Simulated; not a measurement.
# SiN+ (singlet): correlated methods under varied settings at distance Si1–N2 = 1.271 Å

What do other methods and options give for SiN+ (singlet) at this geometry, and how long do they take?

Computed with an electronic-structure code, Gaussian basis. Level: the settings change from run to run.

23 further runs of the same task are left out: 3 for a known fault of the program, 16 that didn't finish, 4 set aside as unsound or not needed.

## (1) The geometry

The geometry derives from a PBE0/def2-TZVP stationary point (not a proven minimum). One bond is set to the value named and the two fragments are kept rigid.

2 atoms, charge 1, spin multiplicity 1.

Atoms are counted from 1 here; the program's logs count them from 0.

Bond lengths: Si1–N2 1.271 Å.

## (2) CCSD on UHF/aug-cc-pVDZ

The input, in.yaml:

```yaml
crystal:
  periodic: [false, false, false]
  atoms:
    - {symbol: Si, position_ang: [0.000000, 0.000000, 0.000000]}
    - {symbol: N, position_ang: [0.000000, 0.000000, 1.271000]}
basis:
  gaussian: {orbitals: aug-cc-pVDZ, fitting: {mean_field: def2-universal-jkfit}}
total_charge: 1
magnetization: {spin_polarized: true, initial_magnetization: 0}
correlation: {method: ccsd, electrons: outside_noble_gas}
```

Run with:

```bash
$ dft run in.yaml --threads 1 --pin off --events-out ev --progress --plain --max-ram 2393MiB
```

Log:

```text
Functional definition: HF
  name "HF"
  cite "Fock, Z. Phys. 61, 126 (1930) doi:10.1007/BF01340294"
  parent pbe
  exchange = exact_x
  correlation = 0
205 factors; integrals over basis functions are off by at most 2.2e-1 eV
mean field evaluation 1: about -9305.0075 eV, gradient 6.1e1 eV
mean field evaluation 2: about -9268.4694 eV, gradient 9.4e1 eV
mean field evaluation 4: about -9324.5777 eV, gradient 4.1e0 eV
mean field evaluation 8: about -9324.9935 eV, gradient 2.5e-1 eV
mean field evaluation 16: about -9325.2234 eV, gradient 1.5e0 eV
mean field evaluation 32: about -9326.7894 eV, gradient 1.6e0 eV
mean field evaluation 64: about -9325.6821 eV, gradient 2.9e-6 eV
mean field evaluation 96: about -9326.7779 eV, gradient 1.9e0 eV
mean field evaluation 128: about -9318.8912 eV, gradient 6.1e0 eV
mean field evaluation 160: about -9325.6814 eV, gradient 8.1e-2 eV
mean field evaluation 192: about -9326.8900 eV, gradient 4.8e-1 eV
mean field evaluation 224: about -9325.6821 eV, gradient 1.6e-4 eV
mean field evaluation 256: about -9322.3134 eV, gradient 8.6e-4 eV
mean field evaluation 288: about -9325.6813 eV, gradient 1.1e-1 eV
mean field evaluation 320: about -9325.6008 eV, gradient 4.1e-1 eV
mean field evaluation 352: about -9318.8961 eV, gradient 6.3e0 eV
mean field evaluation 384: about -9321.7156 eV, gradient 2.4e-3 eV
mean field evaluation 416: about -9318.4321 eV, gradient 7.4e0 eV
mean field evaluation 448: about -9318.2012 eV, gradient 1.7e0 eV
mean field evaluation 480: about -9320.0327 eV, gradient 1.7e-1 eV
mean field evaluation 512: about -9317.9175 eV, gradient 1.2e1 eV
mean field evaluation 544: about -9323.9689 eV, gradient 6.7e0 eV
mean field evaluation 576: about -9326.5352 eV, gradient 2.7e0 eV
mean field evaluation 608: about -9321.4802 eV, gradient 1.0e1 eV
mean field evaluation 640: about -9324.1750 eV, gradient 5.0e-3 eV
mean field evaluation 672: about -9317.8892 eV, gradient 2.4e1 eV
mean field evaluation 704: about -9325.6009 eV, gradient 4.5e-1 eV
mean field evaluation 736: about -9315.6901 eV, gradient 4.0e1 eV
mean field evaluation 768: about -9326.8371 eV, gradient 1.2e0 eV
mean field evaluation 800: about -9324.1664 eV, gradient 7.5e-1 eV
mean field evaluation 832: about -9321.4101 eV, gradient 1.1e1 eV
mean field -9326.89930357 eV, -342.7572274068 hartree, gradient 1.1e-6 eV, S^2 1.057570; 15 other end points of the search recorded, 0 dependent functions left out
determinant -9326.89930357 eV, -342.7572274068 hartree, with singles and doubles -9332.24130928 eV, -342.9535424955 hartree
determinant -9326.07641538 eV, -342.7269868234 hartree, with singles and doubles -9332.09105177 eV, -342.9480206341 hartree
determinant -9325.68210431 eV, -342.7124961591 hartree, with singles and doubles -9331.08044167 eV, -342.9108813978 hartree
determinant -9324.17503305 eV, -342.6571123117 hartree, with singles and doubles -9329.01018212 eV, -342.8348007627 hartree
determinant -9326.89930357 eV, -342.7572274068 hartree, with singles and doubles -9332.39707433 eV, -342.9592667558 hartree
determinant -9326.07641538 eV, -342.7269868234 hartree, with singles and doubles -9332.46826813 eV, -342.9618830795 hartree
determinant -9324.99410156 eV, -342.6872125242 hartree, with singles and doubles -9332.44028793 eV, -342.9608548260 hartree
6 core orbitals not correlated: weight in the atoms' cores, before any rotation towards them, 1.000 or more for the frozen orbitals, at most 0.000 for the correlated occupied ones
reference -9326.89930357 eV, -342.7572274068 hartree; 4, 4 occupied and 40, 40 virtual orbitals, 205 factors
second order -4.64273707 eV of doubles, -0.00000000 eV of singles
cycle   1  -5.49776917 eV  change    1.6e-6 eV  update   3.3e-6
cycle   2  -5.49776378 eV  change    5.4e-6 eV  update   2.3e-6
cycle   3  -5.49776103 eV  change    2.8e-6 eV  update   1.3e-6
WARN: the results are in doubt because among natural orbitals full CI differs from the method by -0.257 eV
Total energy: -9332.39706460 eV, -342.9592663981 hartree
In doubt: among natural orbitals full CI differs from the method by -0.257 eV
```

Run time: 9 s. Hardware: 1 thread of Intel Xeon Platinum 8488C, shared host.

From the report: ⟨S²⟩ of the determinant 1.058 (pure singlet: 0.00); correlation -5.4978 eV; T1 0.085; largest double amplitude 0.22. The determinant is far from a pure spin state, so its energy mixes those of several spin states (harmless only where they are near-degenerate, as at dissociation). Mind the lines of doubt at the end of the log.

## (3) CASCI(2,4)/6-31G

The input, in.yaml:

```yaml
crystal:
  periodic: [false, false, false]
  atoms:
    - {symbol: Si, position_ang: [0.000000, 0.000000, 0.000000]}
    - {symbol: N, position_ang: [0.000000, 0.000000, 1.271000]}
basis:
  gaussian: {orbitals: 6-31G}
total_charge: 1
hamiltonian: {pseudopotentials: {relativity: none}}
correlation: {active_space: {window: {electrons: 2, orbitals: 4}, fixed_orbitals: true}}
```

Launched as before.

Log:

```text
Functional definition: HF
  name "HF"
  cite "Fock, Z. Phys. 61, 126 (1930) doi:10.1007/BF01340294"
  parent pbe
  exchange = exact_x
  correlation = 0
275 factors; integrals over basis functions are off by at most 6.2e-5 eV
mean field evaluation 1: about -9301.5170 eV, gradient 8.4e1 eV
mean field evaluation 2: about -9301.5292 eV, gradient 8.4e1 eV
mean field evaluation 4: about -9321.2611 eV, gradient 8.2e0 eV
mean field evaluation 8: about -9322.1027 eV, gradient 1.7e-1 eV
mean field evaluation 16: about -9315.8144 eV, gradient 6.7e0 eV
mean field evaluation 32: about -9319.6993 eV, gradient 1.4e1 eV
mean field -9322.10299801 eV, -342.5809664284 hartree, gradient 1.8e-6 eV, S^2 0.000000; 2 other end points of the search recorded, 0 dependent functions left out
reference -9322.10299801 eV, -342.5809664284 hartree; 10, 10 occupied and 12, 12 virtual orbitals, 275 factors
state -9323.46228397 eV, -342.6309192662 hartree
Total energy: -9323.46228397 eV, -342.6309192662 hartree
```

Wall time 0.21 s (1 thread of Intel Xeon Platinum 8488C, shared host).

From the report: 6 determinants; active occupations 1.77, 0.22, 0.01, 0.01.

## (4) CCSDT/6-31G

The input, in.yaml:

```yaml
crystal:
  periodic: [false, false, false]
  atoms:
    - {symbol: Si, position_ang: [0.000000, 0.000000, 0.000000]}
    - {symbol: N, position_ang: [0.000000, 0.000000, 1.271000]}
basis:
  gaussian: {orbitals: 6-31G}
total_charge: 1
magnetization: {spin_polarized: false}
hamiltonian: {xc: {name: r2SCAN}}
correlation: {method: ccsdt, electrons: outside_noble_gas}
```

Same command.

Log:

```text
Functional definition: r2SCAN
  name "r2SCAN"
  cite "Furness, Kaplan, Ning, Perdew & Sun, J. Phys. Chem. Lett. 11, 8208 (2020) doi:10.1021/acs.jpclett.0c02405"
  cite "Furness, Kaplan, Ning, Perdew & Sun, J. Phys. Chem. Lett. 11, 9248 (2020) doi:10.1021/acs.jpclett.0c03077"
  parent r2scan
  parameter k0 = 0.174
  parameter k1 = 0.065
  parameter a1 = 4.9479
  exchange = r2scan_x(k0 = k0, k1 = k1, a1 = a1)
  correlation = r2scan_c
454 factors; integrals over basis functions are off by at most 4.5e-8 eV
mean field evaluation 1: about -9297.6151 eV, gradient 1.2e2 eV
mean field evaluation 2: about -9297.5929 eV, gradient 1.2e2 eV
mean field evaluation 4: about -9325.3687 eV, gradient 7.1e1 eV
mean field evaluation 8: about -9344.3021 eV, gradient 2.2e0 eV
mean field evaluation 16: about -9344.2888 eV, gradient 1.3e-3 eV
mean field evaluation 32: about -9292.0840 eV, gradient 1.5e1 eV
mean field -9344.28880898 eV, -343.3962799436 hartree, gradient 2.8e-6 eV, S^2 0.000000; 0 other end points of the search recorded, 0 dependent functions left out; unrestricted orbitals would lower it
mean field evaluation 64: about -9324.0827 eV, gradient 5.7e-2 eV
unrestricted determinant -9324.22951298 eV, -342.6591144122 hartree, S^2 1.2241
6 core orbitals not correlated: weight in the atoms' cores, before any rotation towards them, 1.000 or more for the frozen orbitals, at most 0.000 for the correlated occupied ones
reference -9321.48500647 eV, -342.5582556583 hartree; 4, 4 occupied and 12, 12 virtual orbitals, 454 factors
second order -6.93868606 eV of doubles, -0.28619567 eV of singles
cycle   1  -5.54055189 eV  change    7.2e-1 eV  update   1.4e-1
cycle   2  -6.43765121 eV  change   -9.0e-1 eV  update   8.1e-2
cycle   3  -6.36535093 eV  change    7.2e-2 eV  update   4.7e-2
cycle   4  -6.73154757 eV  change   -3.7e-1 eV  update   3.5e-2
cycle   5  -6.86053951 eV  change   -1.3e-1 eV  update   1.5e-2
cycle   6  -6.84367044 eV  change    1.7e-2 eV  update   7.6e-3
cycle   7  -6.87212101 eV  change   -2.8e-2 eV  update   3.3e-3
cycle   8  -6.86359651 eV  change    8.5e-3 eV  update   1.8e-3
cycle   9  -6.85850423 eV  change    5.1e-3 eV  update   7.8e-4
cycle  10  -6.86272204 eV  change   -4.2e-3 eV  update   4.7e-4
cycle  11  -6.86374487 eV  change   -1.0e-3 eV  update   1.7e-4
cycle  12  -6.86373063 eV  change    1.4e-5 eV  update   6.3e-5
cycle  13  -6.86382362 eV  change   -9.3e-5 eV  update   2.7e-5
cycle  14  -6.86386598 eV  change   -4.2e-5 eV  update   1.1e-5
cycle  15  -6.86385406 eV  change    1.2e-5 eV  update   2.7e-6
cycle  16  -6.86385529 eV  change   -1.2e-6 eV  update   1.1e-6
cycle  17  -6.86385729 eV  change   -2.0e-6 eV  update   3.7e-7
cycle  18  -6.86385751 eV  change   -2.2e-7 eV  update   1.3e-7
cycle  19  -6.86385587 eV  change    1.6e-6 eV  update   2.0e-7
cycle  20  -6.86385545 eV  change    4.2e-7 eV  update   1.0e-7
WARN: these amplitudes may be one of several solutions (largest doubles amplitude 0.38, level shift 2.92 eV)
Total energy: -9328.34886192 eV, -342.8104976935 hartree
```

It took 1.7 s on 1 thread of Intel Xeon Platinum 8488C, shared host.

From the report: correlation -6.8639 eV; T1 0.012; largest double amplitude 0.38. The orbitals are Kohn-Sham ones, so correlation energy and T1 don't compare with those on Hartree-Fock orbitals. The report flags that the cluster equations may have other roots.

## (5) CCSDT/6-31G

The input, in.yaml:

```yaml
crystal:
  periodic: [false, false, false]
  atoms:
    - {symbol: Si, position_ang: [0.000000, 0.000000, 0.000000]}
    - {symbol: N, position_ang: [0.000000, 0.000000, 1.271000]}
basis:
  gaussian: {orbitals: 6-31G}
total_charge: 1
magnetization: {spin_polarized: true, initial_magnetization: 0}
hamiltonian: {xc: {name: PBE0}}
correlation: {method: ccsdt, electrons: valence}
accuracy: high
scf: {lower_state_search: light}
```

Launched as before.

Log:

```text
Functional definition: PBE0
  name "PBE0"
  cite "Adamo & Barone, J. Chem. Phys. 110, 6158 (1999) doi:10.1063/1.478522"
  cite "Perdew, Burke & Ernzerhof, Phys. Rev. Lett. 77, 3865 (1996) doi:10.1103/PhysRevLett.77.3865"
  parent pbe
  parameter a = 0.25
  parameter kappa = 0.804
  parameter beta = 0.06672455060314922
  exchange = (1 - a)*pbe_x(kappa = kappa, mu = beta*pi^2/3) + a*exact_x
  correlation = pbe_c(beta = beta)
467 factors; integrals over basis functions are off by at most 3.1e-9 eV
mean field evaluation 1: about -9298.4702 eV, gradient 8.5e1 eV
mean field evaluation 2: about -9298.5645 eV, gradient 8.5e1 eV
mean field evaluation 4: about -9323.4929 eV, gradient 4.9e1 eV
mean field evaluation 8: about -9340.5338 eV, gradient 6.1e-1 eV
mean field evaluation 16: about -9340.5746 eV, gradient 2.3e-6 eV
mean field evaluation 32: about -9340.9303 eV, gradient 1.5e0 eV
mean field evaluation 64: about -9264.5523 eV, gradient 9.8e1 eV
mean field evaluation 96: about -9340.9992 eV, gradient 2.4e-8 eV
mean field evaluation 128: about -9310.6383 eV, gradient 1.1e1 eV
mean field -9340.99916178 eV, -343.2753876388 hartree, gradient 1.3e-8 eV, S^2 0.707430; 7 other end points of the search recorded, 0 dependent functions left out
6 core orbitals not correlated: weight in the atoms' cores, before any rotation towards them, 1.000 or more for the frozen orbitals, at most 0.000 for the correlated occupied ones
reference -9323.52520599 eV, -342.6332316077 hartree; 4, 4 occupied and 12, 12 virtual orbitals, 467 factors
second order -4.11965862 eV of doubles, -0.26469290 eV of singles
cycle   1  -3.78616279 eV  change    6.0e-1 eV  update   1.3e-1
cycle   2  -4.19265688 eV  change   -4.1e-1 eV  update   8.2e-2
cycle   3  -4.37484733 eV  change   -1.8e-1 eV  update   3.3e-2
cycle   4  -4.43496164 eV  change   -6.0e-2 eV  update   2.8e-2
cycle   5  -4.50108737 eV  change   -6.6e-2 eV  update   2.5e-2
cycle   6  -4.58652384 eV  change   -8.5e-2 eV  update   2.1e-2
cycle   7  -4.71777151 eV  change   -1.3e-1 eV  update   1.7e-2
cycle   8  -4.76900080 eV  change   -5.1e-2 eV  update   1.3e-2
cycle   9  -4.81123615 eV  change   -4.2e-2 eV  update   7.6e-3
cycle  10  -4.81843404 eV  change   -7.2e-3 eV  update   2.9e-3
cycle  11  -4.82269400 eV  change   -4.3e-3 eV  update   1.3e-3
cycle  12  -4.82313935 eV  change   -4.5e-4 eV  update   6.0e-4
cycle  13  -4.82369380 eV  change   -5.5e-4 eV  update   3.1e-4
cycle  14  -4.82381142 eV  change   -1.2e-4 eV  update   1.7e-4
cycle  15  -4.82379740 eV  change    1.4e-5 eV  update   8.9e-5
cycle  16  -4.82382522 eV  change   -2.8e-5 eV  update   5.2e-5
cycle  17  -4.82378018 eV  change    4.5e-5 eV  update   2.9e-5
cycle  18  -4.82372715 eV  change    5.3e-5 eV  update   1.8e-5
cycle  19  -4.82365747 eV  change    7.0e-5 eV  update   1.2e-5
cycle  20  -4.82359962 eV  change    5.8e-5 eV  update   7.1e-6
cycle  21  -4.82357346 eV  change    2.6e-5 eV  update   3.6e-6
cycle  22  -4.82356762 eV  change    5.8e-6 eV  update   1.7e-6
cycle  23  -4.82356482 eV  change    2.8e-6 eV  update   1.1e-6
cycle  24  -4.82356412 eV  change    7.1e-7 eV  update   6.0e-7
cycle  25  -4.82356477 eV  change   -6.5e-7 eV  update   3.9e-7
cycle  26  -4.82356560 eV  change   -8.3e-7 eV  update   2.6e-7
cycle  27  -4.82356591 eV  change   -3.1e-7 eV  update   1.8e-7
cycle  28  -4.82356575 eV  change    1.7e-7 eV  update   1.2e-7
cycle  29  -4.82356573 eV  change    1.9e-8 eV  update   7.7e-8
cycle  30  -4.82356570 eV  change    2.6e-8 eV  update   5.8e-8
cycle  31  -4.82356570 eV  change  -9.2e-10 eV  update   3.9e-8
cycle  32  -4.82356577 eV  change   -6.7e-8 eV  update   2.5e-8
cycle  33  -4.82356582 eV  change   -5.5e-8 eV  update   1.1e-8
cycle  34  -4.82356584 eV  change   -1.6e-8 eV  update   5.6e-9
cycle  35  -4.82356584 eV  change    1.8e-9 eV  update   3.1e-9
cycle  36  -4.82356584 eV  change   -1.4e-9 eV  update   1.3e-9
cycle  37  -4.82356584 eV  change    1.2e-9 eV  update  6.2e-10
cycle  38  -4.82356584 eV  change   3.3e-10 eV  update  2.9e-10
Total energy: -9328.34877183 eV, -342.8104943827 hartree
```

It took 7 s on 1 thread of Intel Xeon Platinum 8488C, shared host.

From the report: ⟨S²⟩ of the determinant 0.707 (pure singlet: 0.00); correlation -4.8236 eV; T1 0.087; largest double amplitude 0.44. The determinant is far from a pure spin state, so its energy mixes those of several spin states (harmless only where they are near-degenerate, as at dissociation). The orbitals are Kohn-Sham ones, so correlation energy and T1 don't compare with those on Hartree-Fock orbitals.

## (6) All runs side by side

Where basis and cores are those of an earlier FCI/6-31G run (-9328.4584 eV), and the state is the same kind, the miss against it is given. † marks a result that the program doubts.

| level | correlated | functions | energy (eV) | from FCI (meV) | time |
| --- | --- | --- | --- | --- | --- |
| CCSD on UHF/aug-cc-pVDZ † | outside noble gas | 50 | -9332.3971 |  | 9 s |
| CASCI(2,4)/6-31G |  | 22 | -9323.4623 |  | 0.21 s |
| CCSDT/6-31G (on r2SCAN orbitals) † | outside noble gas | 22 | -9328.3489 | 109.5 | 1.7 s |
| CCSDT/6-31G (on PBE0 orbitals) | valence | 22 | -9328.3488 | 109.6 | 7 s |

## (7) Outcome

| quantity | value |
| --- | --- |
| runs | 4 |
| quickest | CASCI(2,4)/6-31G, 0.21 s |
| slowest | CCSD on UHF/aug-cc-pVDZ †, 9 s |

**Reading.** Total energies in different bases, with other cores or another treatment of relativity can't be set against each other. CCSD on UHF/aug-cc-pVDZ † took 43 times as long as CASCI(2,4)/6-31G; the jobs differ in more than the method. Among the correlated runs with a miss given, it spans +110 to +110 meV. Cores frozen from Kohn-Sham orbitals shift the total energy.
